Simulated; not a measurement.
Q: Ir (fcc (Cu type), space group No. 225) is relaxed with the unnamed program at the PBEsol level (PAW). What lattice parameters of the conventional cell result?

A: a = 3.830 Å.

Measured, for comparison: a (Å) 3.831 [static lattice; 0 K; as given in Daniel Mejia-Rodriguez, S. B. Trickey, Physical review. B. (2018), arXiv:1807.09216] against 3.830. The calculation is for a static lattice.

Space group Fm-3m (fcc (Cu type)). The PBEsol relaxation kept the symmetry of its start. No spin polarisation was allowed. Scalar-relativistic: spin–orbit coupling is off unless named, which matters more the heavier the elements.

Potentials: the earlier of the program's two PAW sets. The files were generated under PBE; for other functionals the program regenerates the frozen cores, and for LDA and PBEsol the local potential too.
